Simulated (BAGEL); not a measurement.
# A workflow on C2H2F2 (vinylidene fluoride)

Aim: the energy (HF/def2-SVP), then energy and forces (CASPT2(2,2)/def2-SVP) of C2H2F2 (vinylidene fluoride). 

The results are computed with BAGEL 1.2.2.

1 further run of the same task is left out (set aside as unsound or not needed).

**The experiment to reproduce.**

From NIST CCCBDB, for the gas: dipole moment 1.38 D.

The results are compared with them further down.

## (1) The structure to begin with

C2H2F2: 6 atoms, total charge 0, spin state singlet. As SMILES, `C=C(F)F`. The shape is that of a PBE0-D4/def2-TZVP optimisation.

Bond lengths: C1–C2 1.315 Å, C2–F3 1.313 Å, C2–F4 1.313 Å, C1–H5 1.079 Å, C1–H6 1.079 Å. Angles: C1–C2–F3 125.2°, C1–C2–F4 125.2°, F3–C2–F4 109.6°, C2–C1–H5 119.7°, C2–C1–H6 119.7°, H5–C1–H6 120.6°.

## (2) A single-point energy at HF/def2-SVP (density fitting with svp-jkfit) (run 1)

File hf.json:

```json
{ "bagel": [

{
  "title": "molecule",
  "basis": "svp",
  "df_basis": "svp-jkfit",
  "angstrom": "false",
  "geometry": [
    { "atom": "C", "xyz": [ -0.21901926,  0.89006100, -1.02876690 ] },
    { "atom": "C", "xyz": [  0.19842124, -0.74568593,  0.79387394 ] },
    { "atom": "F", "xyz": [ -0.85963641, -0.68710442,  3.03792372 ] },
    { "atom": "F", "xyz": [  1.73703625, -2.68737952,  0.64817606 ] },
    { "atom": "H", "xyz": [  0.74493004,  0.68143524, -2.81266836 ] },
    { "atom": "H", "xyz": [ -1.52236337,  2.42792012, -0.72603278 ] }
  ]
},
{ "title": "hf" },
{ "title": "print", "file": "orbitals.molden", "orbitals": "true" }

]}
```

The run is started by

```
$ BAGEL_NUM_THREADS=1 BAGEL hf.json > hf.out
```

Standard output:

```text
* using 1 threads per process

  ===============================================================
  ===============================================================

  *** Geometry ***

  { "atom" : "C", "xyz" : [     -0.219019,      0.890061,     -1.028767 ] },
  { "atom" : "C", "xyz" : [      0.198421,     -0.745686,      0.793874 ] },
  { "atom" : "F", "xyz" : [     -0.859636,     -0.687104,      3.037924 ] },
  { "atom" : "F", "xyz" : [      1.737036,     -2.687380,      0.648176 ] },
  { "atom" : "H", "xyz" : [      0.744930,      0.681435,     -2.812668 ] },
  { "atom" : "H", "xyz" : [     -1.522363,      2.427920,     -0.726033 ] },

  Number of auxiliary basis functions:      340

  Since a DF basis is specified, we compute 2- and 3-index integrals:
    o Being stored without compression. Storage requirement is 0.012 GB

  Number of basis functions:       66
  Number of electrons      :       32

    * METHOD: MOLECULE                             0.10

  *** RHF ***

  === Nuclear Repulsion ===
   118.2531917795

      * DIIS with orbital gradients will be used.

  === RHF iteration (svp) ===
      0       -275.35540103          0.02217984           0.02
      1       -275.47815309          0.01315745           0.02
      2       -275.52227977          0.00182427           0.02
      3       -275.52382022          0.00052437           0.02
      4       -275.52396828          0.00018878           0.02
      5       -275.52399224          0.00005736           0.02
      6       -275.52399505          0.00003347           0.02
      7       -275.52399565          0.00000621           0.02
      8       -275.52399567          0.00000262           0.02
      9       -275.52399567          0.00000079           0.02
     10       -275.52399567          0.00000022           0.02
     11       -275.52399567          0.00000007           0.02
     12       -275.52399567          0.00000002           0.02
     13       -275.52399567          0.00000001           0.02
    * SCF iteration converged.

    * Permanent dipole moment:
           (    0.096765,    -0.379075,     0.422425) a.u.

    * METHOD: HF                                   0.33

    * METHOD: PRINT                                0.02

  ===============================================================
```

Wall time 0.78 s (1 thread of AMD EPYC 7R43 (Zen 3), shared host); peak memory 0.14 GiB.

## (3) Energy and forces at CASPT2(2,2)/def2-SVP (density fitting with svp-jkfit) (run 2)

File input.json:

```json
{ "bagel": [

{
  "title": "molecule",
  "basis": "svp",
  "df_basis": "svp-jkfit",
  "geometry": [
    { "atom": "C", "xyz": [ -0.21901926,  0.89006100, -1.02876690 ] },
    { "atom": "C", "xyz": [  0.19842124, -0.74568593,  0.79387394 ] },
    { "atom": "F", "xyz": [ -0.85963641, -0.68710442,  3.03792372 ] },
    { "atom": "F", "xyz": [  1.73703625, -2.68737952,  0.64817606 ] },
    { "atom": "H", "xyz": [  0.74493004,  0.68143524, -2.81266836 ] },
    { "atom": "H", "xyz": [ -1.52236337,  2.42792012, -0.72603278 ] }
  ]
},
{
  "title": "hf",
  "charge": 0
},
{
  "title": "force",
  "method": [
    {
      "title": "caspt2",
      "smith": {
        "method": "caspt2",
        "ms": true,
        "xms": true,
        "sssr": true,
        "shift": 0.2,
        "ncore": 4
      },
      "nstate": 1,
      "nact": 2,
      "nclosed": 15,
      "charge": 0,
      "active": [16, 17],
      "maxiter": 200,
      "natocc": true
    }
  ]
}

]}
```

The run is started by

```
$ BAGEL_NUM_THREADS=1 BAGEL input.json > input.out
```

Standard output:

```text
* using 1 threads per process

  ===============================================================
  ===============================================================

  *** Geometry ***

  { "atom" : "C", "xyz" : [     -0.219019,      0.890061,     -1.028767 ] },
  { "atom" : "C", "xyz" : [      0.198421,     -0.745686,      0.793874 ] },
  { "atom" : "F", "xyz" : [     -0.859636,     -0.687104,      3.037924 ] },
  { "atom" : "F", "xyz" : [      1.737036,     -2.687380,      0.648176 ] },
  { "atom" : "H", "xyz" : [      0.744930,      0.681435,     -2.812668 ] },
  { "atom" : "H", "xyz" : [     -1.522363,      2.427920,     -0.726033 ] },

  Number of auxiliary basis functions:      340

  Since a DF basis is specified, we compute 2- and 3-index integrals:
    o Being stored without compression. Storage requirement is 0.012 GB

  Number of basis functions:       66
  Number of electrons      :       32

    * METHOD: MOLECULE                             0.10

  *** RHF ***

  === Nuclear Repulsion ===
   118.2531917795

      * DIIS with orbital gradients will be used.

  === RHF iteration (svp) ===
      0       -275.35540103          0.02217984           0.02
      1       -275.47815309          0.01315745           0.02
      2       -275.52227977          0.00182427           0.02
      3       -275.52382022          0.00052437           0.02
      4       -275.52396828          0.00018878           0.02
      5       -275.52399224          0.00005736           0.02
      6       -275.52399505          0.00003347           0.02
      7       -275.52399565          0.00000621           0.02
      8       -275.52399567          0.00000262           0.02
      9       -275.52399567          0.00000079           0.02
     10       -275.52399567          0.00000022           0.02
     11       -275.52399567          0.00000007           0.02
     12       -275.52399567          0.00000002           0.02
     13       -275.52399567          0.00000001           0.02
    * SCF iteration converged.

    * Permanent dipole moment:
           (    0.096765,    -0.379075,     0.422425) a.u.

    * METHOD: HF                                   0.32

  The gradients will be computed analytically.
  ---------------------------
      CASSCF calculation
  ---------------------------

    ==== Active orbitals : =====
         Orbital 16
         Orbital 17
    ============================

    * nstate   :      1
    * nclosed  :     15
    * nact     :      2
    * nvirt    :     49
  === CASSCF iteration (svp) ===

    * Using the second-order algorithm

      0  0      -275.54062421     2.24e-03      0.01

      1  0      -275.55062166     7.01e-04      0.09

      2  0      -275.55107025     2.96e-04      0.08

      3  0      -275.55108381     9.19e-05      0.09

      4  0      -275.55108462     2.80e-05      0.08

      5  0      -275.55108469     8.46e-06      0.09

      6  0      -275.55108470     2.55e-06      0.09

      7  0      -275.55108470     7.68e-07      0.09

      8  0      -275.55108470     2.31e-07      0.08

      9  0      -275.55108470     6.96e-08      0.08

     10  0      -275.55108470     2.09e-08      0.07

     11  0      -275.55108470     6.30e-09      0.07

    * Second-order optimization converged. *

     guess   0:   closed 1.                   open ..

  === FCI iteration ===

      0  0      -275.52291625     7.10e-02      0.00
      1  0      -275.55079780     5.93e-03      0.00
      2  0 *    -275.55108470     8.12e-16      0.00

     * ci vector, state   0, <S^2> = 0.0000
       2.     0.9808176480
       .2    -0.1949275286

  === DF-CASPT2Grad calculation ===

    * freezing 4 orbitals

    * Approximate memory requirement for SMITH calulation per MPI process:
      o Storage requirement for T-amplitude, lambda, and residual is 0.01 GB
      o Storage requirement for MO integrals is 0.00 GB
      o Storage requirement for SMITH-computed gradient tensors is 0.00 GB
    * Calculating and saving rdm4

    * Zeroth order energy : state  0       -0.7487106302

    * CASPT2 iteration is performed using redundant basis

      ---- iteration ----

        0    -0.57323908     0.00339862      0.04
        1    -0.57368138     0.00028428      0.04
        2    -0.57368583     0.00002382      0.04
        3    -0.57368588     0.00000377      0.04
        4    -0.57368588     0.00000047      0.04
        5    -0.57368588     0.00000006      0.05
        6    -0.57368588     0.00000000      0.05

      -------------------

    * CASPT2 energy : state  0     -276.1512906005
        w/o shift correction       -276.1247705810
        reference weight              0.8829241693

      ---- iteration ----

        0    -0.68493243     0.00389079      0.04
        1    -0.68552370     0.00033298      0.04
        2    -0.68552988     0.00002802      0.04
        3    -0.68552995     0.00000444      0.04
        4    -0.68552995     0.00000055      0.04
        5    -0.68552995     0.00000007      0.05
        6    -0.68552995     0.00000001      0.05

      -------------------

    * CASPT2 energy:  -276.151290600486
    * Permanent dipole moment: CASPT2 unrelaxed
           (    0.110138,    -0.431493,     0.480828) a.u.

  === CASSCF Z-vector iteration ===

         0      0.0011172377     0.0088726424      0.02
         1      0.0002392876     0.0014715126      0.02
         2      0.0000640183     0.0013886738      0.02
         3      0.0000385304     0.0002578567      0.02
         4      0.0000090147     0.0001928451      0.02
         5      0.0000034475     0.0000387947      0.02
         6      0.0000008461     0.0000138060      0.02
         7      0.0000002218     0.0000042760      0.02
         8      0.0000000664     0.0000010363      0.02
         9      0.0000000126     0.0000000571      0.03
        10      0.0000000024     0.0000000054      0.02
    * Permanent dipole moment: CASPT2 relaxed
           (    0.080116,    -0.313846,     0.349736) a.u.

  * Nuclear energy gradient

    o Atom   0
        x          0.0030843629
        y         -0.0120274233
        z          0.0133778869
    o Atom   1
        x         -0.0032126287
        y          0.0125875909
        z         -0.0140273360
    o Atom   2
        x          0.0036730901
        y         -0.0017760109
        z         -0.0051489562
    o Atom   3
        x         -0.0043378369
        y          0.0043897149
        z          0.0022309698
    o Atom   4
        x         -0.0024812126
        y          0.0006253193
        z          0.0044404369
    o Atom   5
        x          0.0032742250
        y         -0.0037991909
        z         -0.0008730013

    * METHOD: FORCE                                2.97

  ===============================================================
```

It took 3.9 s on 1 thread of AMD EPYC 7R43 (Zen 3), shared host; peak memory 0.16 GiB.

## (4) Outcome

| quantity | value |
| --- | --- |
| run 1, HF/def2-SVP: total energy | -275.52400 Eh |
| run 1, HF/def2-SVP: dipole moment | 1.46 D |
| run 1, HF/def2-SVP: HOMO energy | -10.74 eV |
| run 1, HF/def2-SVP: LUMO energy | 4.91 eV |
| run 1, HF/def2-SVP: HOMO–LUMO gap | 15.65 eV |
| run 2, CASPT2(2,2)/def2-SVP: total energy | -276.15129 Eh |
| run 2, CASPT2(2,2)/def2-SVP: dipole moment (of the density that the program reports) | 1.21 D |
| run 2, CASPT2(2,2)/def2-SVP: largest force on an atom | 0.983 eV/Å |

In words: At HF/def2-SVP: Experiment gives 1.38 D for the dipole moment (NIST CCCBDB), so the computed value is 0.08 D (6 %) too high. The largest force (run 2, CASPT2(2,2)/def2-SVP) is 0.98 eV/Å: the shape isn't a stationary point for this species at this level.
